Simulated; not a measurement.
InAs:
```
CELL_PARAMETERS angstrom
      0.00000     3.04363     3.04363
      3.04363     0.00000     3.04363
      3.04363     3.04363     0.00000
ATOMIC_POSITIONS crystal
  In 0.25000 0.25000 0.25000
  As 0.00000 0.00000 0.00000
```

Relaxed with PBEsol.

### Question
List the phonon frequencies at the special points (DFPT on a 4×4×4 q-mesh, Fourier-interpolated; PBEsol in a plane-wave PAW code).

### Answer
In cm⁻¹; no LO–TO term at Γ, as the run had none.

| q | frequencies |
|---|---|
| Γ | 0 0 0 209 209 209 |
| X | 48 48 164 192 210 210 |
| U | 54 65 149 182 209 220 |
| K | 54 65 149 182 209 220 |
| L | 41 41 147 200 209 209 |
| W | 61 73 145 177 210 221 |

Space group F-43m (zinc blende). The cell was relaxed with PBEsol under the symmetry of its start; phonons on a q-mesh show no instability. The measured gap is 0.44 eV (E0, Γ; static lattice; as given in arXiv:2302.06325), which this level misses. As this level gives no gap, phonon frequencies hold no LO–TO term and depend on the k-mesh and smearing (Fermi–Dirac, 0.1 eV here).

Potentials: the earlier of the program's two PAW sets. The files were generated under PBE; for other functionals the program regenerates the frozen cores, and for LDA and PBEsol the local potential too.
